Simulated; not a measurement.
**H₂OF (doublet): one geometry, many settings at distance O1–H3 along a hydrogen transfer = 0.993 Å**

Aim: run H₂OF (doublet) at one geometry under a spread of methods and options, and see what each costs and gives.

Method: the settings change from run to run; program: unnamed code, Gaussian basis.

3 further runs of the same task are left out: 2 that didn't finish, 1 set aside as unsound or not needed.

**1. The geometry**

The geometry derives from fragments relaxed apart (PBE0/def2-TZVP) and kept rigid, so it is no stationary point. A hydrogen atom is moved between rigid fragments.

4 atoms, charge 0, spin multiplicity 2.

Atoms are counted from 1 here; the program's logs count them from 0.

Bond lengths: O1–H2 0.960 Å, O1–H3 0.993 Å, H3–F4 1.099 Å. Angles: H2–O1–H3 105.1°, O1–H3–F4 180.0°.

Geometry (Å):

| atom | x (Å) | y (Å) | z (Å) |
| --- | --- | --- | --- |
| O1 | -1.0940 | -0.0252 | 0.0000 |
| H2 | -1.3433 | 0.9013 | 0.0000 |
| H3 | -0.1010 | -0.0252 | 0.0000 |
| F4 | 0.9980 | -0.0252 | 0.0000 |

**2. BCCD(T) on UHF/STO-3G**

Input file in.yaml:

```yaml
crystal:
  periodic: [false, false, false]
  atoms:
    - {symbol: O, position_ang: [-1.094035, -0.025232, 0.000000]}
    - {symbol: H, position_ang: [-1.343344, 0.901344, 0.000000]}
    - {symbol: H, position_ang: [-0.101035, -0.025232, 0.000000]}
    - {symbol: F, position_ang: [0.997965, -0.025232, 0.000000]}
basis:
  gaussian: {orbitals: STO-3G}
magnetization: {spin_polarized: true, initial_magnetization: 1}
correlation: {method: bccd_t, electrons: outside_noble_gas, diis_vectors: 12}
output: {forces: true}
```

Launch:

```sh
> dft run in.yaml --threads 1 --pin off --events-out ev --progress --plain --max-ram 2393MiB
```

What it wrote, shortened:

```text
Functional definition: HF
  name "HF"
  cite "Fock, Z. Phys. 61, 126 (1930) doi:10.1007/BF01340294"
  parent pbe
[...]
163 factors; integrals over basis functions are off by at most 2.8e-5 eV
[...]
mean field -4704.74602241 eV, -172.8962273322 hartree, gradient 1.9e-6 eV, S^2 0.776951; 15 other end points of the search recorded, 0 dependent functions left out
determinant -4704.74602241 eV, -172.8962273322 hartree, with singles and doubles -4706.28689629 eV, -172.9528534027 hartree
determinant -4704.17371473 eV, -172.8751954130 hartree, with singles and doubles -4705.45554278 eV, -172.9223017250 hartree
determinant -4704.15881542 eV, -172.8746478733 hartree, with singles and doubles -4705.41365727 eV, -172.9207624607 hartree
determinant -4702.60780602 eV, -172.8176493290 hartree, with singles and doubles -4703.83206006 eV, -172.8626398353 hartree
2 core orbitals not correlated: weight in the atoms' cores, before any rotation towards them, 1.000 or more for the frozen orbitals, at most 0.000 for the correlated occupied ones
reference -4704.74602241 eV, -172.8962273322 hartree; 8, 7 occupied and 2, 3 virtual orbitals, 163 factors
second order -1.05486495 eV of doubles, -0.00000000 eV of singles
cycle   1  -1.54038851 eV  change    4.9e-4 eV  update   4.8e-3
[...]
cycle  13  -1.53828588 eV  change   -8.8e-7 eV  update   4.2e-7
perturbative correction -0.00803303 eV, -0.0002952083 hartree
[...]
Total energy: -4706.29234131 eV, -172.9530535037 hartree
Atom 0 at    -1.094035    -0.025232     0.000000 Å, force    -5.682855    -4.316472    -0.000000 eV/Å
Atom 1 at    -1.343344     0.901344     0.000000 Å, force    -0.437838     3.922154    -0.000000 eV/Å
Atom 2 at    -0.101035    -0.025232     0.000000 Å, force     0.962391     0.230006    -0.000000 eV/Å
Atom 3 at     0.997965    -0.025232     0.000000 Å, force     5.158302     0.164312     0.000000 eV/Å
Dipole moment:     0.056241     0.262329     0.000000 e Å
```

Wall time 0.82 s (1 thread of Intel Xeon Platinum 8488C, shared host).

From the report: ⟨S²⟩ of the determinant 0.777 (pure doublet: 0.75); correlation -1.5463 eV; largest double amplitude 0.08.

**3. MP2 on ROHF/6-31G**

Input file in.yaml:

```yaml
crystal:
  periodic: [false, false, false]
  atoms:
    - {symbol: O, position_ang: [-1.094035, -0.025232, 0.000000]}
    - {symbol: H, position_ang: [-1.343344, 0.901344, 0.000000]}
    - {symbol: H, position_ang: [-0.101035, -0.025232, 0.000000]}
    - {symbol: F, position_ang: [0.997965, -0.025232, 0.000000]}
basis:
  gaussian: {orbitals: 6-31G, point_charges: [{charge: 0.50, position_ang: [5.790, 0.316, -0.692]}]}
magnetization: {spin_polarized: false, initial_magnetization: 1}
correlation: {method: mp2, electrons: all}
scf: {lower_state_search: full}
output: {forces: true}
```

Launched as before.

What it wrote, shortened:

```text
Functional definition: HF
  name "HF"
  cite "Fock, Z. Phys. 61, 126 (1930) doi:10.1007/BF01340294"
  parent pbe
[...]
214 factors; integrals over basis functions are off by at most 3.2e-4 eV
[...]
mean field -4769.58898734 eV, -175.2791623412 hartree, gradient 3.6e-6 eV, S^2 0.750000; 11 other end points of the search recorded, 0 dependent functions left out
[...]
reference -4769.58898734 eV, -175.2791623412 hartree; 10, 9 occupied and 12, 13 virtual orbitals, 214 factors
second order -5.95713746 eV of doubles, -0.02755403 eV of singles
[...]
Total energy: -4775.57367883 eV, -175.4990956970 hartree
Atom 0 at    -1.094035    -0.025232     0.000000 Å, force    -8.267467    -0.637717    -0.003454 eV/Å
Atom 1 at    -1.343344     0.901344     0.000000 Å, force    -1.145722     1.542639     0.006560 eV/Å
Atom 2 at    -0.101035    -0.025232     0.000000 Å, force     7.584048    -1.154240     0.011632 eV/Å
Atom 3 at     0.997965    -0.025232     0.000000 Å, force     1.918517     0.266620    -0.032011 eV/Å
Dipole moment:    -1.091075     0.471652     0.000849 e Å
```

Run time: 0.57 s. Hardware: 1 thread of Intel Xeon Platinum 8488C, shared host.

**4. NEVPT2(5,4)/cc-pVDZ**

in.yaml: that of step 3 with these lines changed.

```diff
@@ -8,5 +8,6 @@
 basis:
-  gaussian: {orbitals: 6-31G, point_charges: [{charge: 0.50, position_ang: [5.790, 0.316, -0.692]}]}
+  gaussian: {orbitals: cc-pVDZ}
 magnetization: {spin_polarized: false, initial_magnetization: 1}
-correlation: {method: mp2, electrons: all}
+hamiltonian: {pseudopotentials: {relativity: none}}
+correlation: {method: sc_nevpt2, electrons: outside_noble_gas, active_space: {window: {electrons: 5, orbitals: 4}}}
 scf: {lower_state_search: full}
```

Same command.

What it wrote, shortened:

```text
Functional definition: HF
  name "HF"
  cite "Fock, Z. Phys. 61, 126 (1930) doi:10.1007/BF01340294"
  parent pbe
[...]
342 factors; integrals over basis functions are off by at most 1.6e-3 eV
[...]
mean field -4771.17268517 eV, -175.3373621629 hartree, gradient 4.9e-6 eV, S^2 0.750000; 12 other end points of the search recorded, 0 dependent functions left out
reference -4771.17268517 eV, -175.3373621629 hartree; 10, 9 occupied and 28, 29 virtual orbitals, 342 factors
state -4772.00582982 eV, -175.3679796642 hartree
state -4772.00582982 eV, -175.3679796642 hartree; corrected -4781.54280524 eV, -175.7184570465 hartree
state -4771.79819929 eV, -175.3603493830 hartree
state -4771.79819929 eV, -175.3603493830 hartree; corrected -4781.03500906 eV, -175.6997958812 hartree
state -4772.00582982 eV, -175.3679796642 hartree; corrected -4781.54280524 eV, -175.7184570465 hartree
the orbitals are reached from a further start. From the first start the search ends at -4771.79819226 eV, -175.3603491245 hartree
[...]
Total energy: -4781.54280524 eV, -175.7184570465 hartree
Atom 0 at    -1.094035    -0.025232     0.000000 Å, force    -4.810893    -0.645949     0.000000 eV/Å
Atom 1 at    -1.343344     0.901344     0.000000 Å, force     0.126329     0.684169     0.000000 eV/Å
Atom 2 at    -0.101035    -0.025232     0.000000 Å, force     3.088684    -0.334467    -0.000000 eV/Å
Atom 3 at     0.997965    -0.025232     0.000000 Å, force     1.595880     0.296248     0.000000 eV/Å
Dipole moment:    -0.244508     0.341527    -0.000000 e Å
```

It took 1.6 s on 1 thread of Intel Xeon Platinum 8488C, shared host.

From the report: 24 determinants; active occupations 2.00, 1.97, 1.00, 0.03.

**5. NEVPT4(SD)(15,8)/6-31G**

Input file in.yaml:

```yaml
crystal:
  periodic: [false, false, false]
  atoms:
    - {symbol: O, position_ang: [-1.094035, -0.025232, 0.000000]}
    - {symbol: H, position_ang: [-1.343344, 0.901344, 0.000000]}
    - {symbol: H, position_ang: [-0.101035, -0.025232, 0.000000]}
    - {symbol: F, position_ang: [0.997965, -0.025232, 0.000000]}
basis:
  gaussian: {orbitals: 6-31G, fitting: {mean_field: def2-universal-jkfit}}
magnetization: {spin_polarized: false, initial_magnetization: 1}
correlation: {method: fic_nevpt4_sd, electrons: outside_noble_gas, active_space: {window: {electrons: 15, orbitals: 8}}}
```

The command is unchanged.

What it wrote, shortened:

```text
Functional definition: HF
  name "HF"
  cite "Fock, Z. Phys. 61, 126 (1930) doi:10.1007/BF01340294"
  parent pbe
[...]
190 factors; integrals over basis functions are off by at most 2.1e-2 eV
[...]
mean field -4769.38101417 eV, -175.2715194681 hartree, gradient 6.8e-6 eV, S^2 0.750000; 13 other end points of the search recorded, 0 dependent functions left out
reference -4769.38101417 eV, -175.2715194681 hartree; 10, 9 occupied and 12, 13 virtual orbitals, 190 factors
state -4769.38101417 eV, -175.2715194681 hartree
state -4769.38101417 eV, -175.2715194681 hartree; corrected -4775.93679848 eV, -175.5124400979 hartree
state -4769.32543634 eV, -175.2694770206 hartree
state -4769.32543634 eV, -175.2694770206 hartree; corrected -4775.39775315 eV, -175.4926305474 hartree
state -4769.38101417 eV, -175.2715194681 hartree; corrected -4775.93679848 eV, -175.5124400979 hartree
Total energy: -4775.93679848 eV, -175.5124400979 hartree
```

Run time: 2.1 s. Hardware: 1 thread of Intel Xeon Platinum 8488C, shared host.

From the report: 6 determinants; active occupations 2.00, 2.00, 2.00, 2.00, 2.00, 2.00, 2.00, 1.00.

**6. The runs in one table**

| level | correlated | functions | energy (eV) | time |
| --- | --- | --- | --- | --- |
| BCCD(T) on UHF/STO-3G | outside noble gas | 12 | -4706.2923 | 0.82 s |
| MP2 on ROHF/6-31G (beside a point charge) | all | 22 | -4775.5737 | 0.57 s |
| NEVPT2(5,4)/cc-pVDZ | outside noble gas | 38 | -4781.5428 | 1.6 s |
| NEVPT4(SD)(15,8)/6-31G | outside noble gas | 22 | -4775.9368 | 2.1 s |

**7. Results**

| quantity | value |
| --- | --- |
| runs | 4 |
| quickest | MP2 on ROHF/6-31G (beside a point charge), 0.57 s |
| slowest | NEVPT4(SD)(15,8)/6-31G, 2.1 s |

What this shows: Total energies in different bases, with other cores or another treatment of relativity can't be set against each other. NEVPT4(SD)(15,8)/6-31G took 4 times as long as MP2 on ROHF/6-31G (beside a point charge); the jobs differ in more than the method.
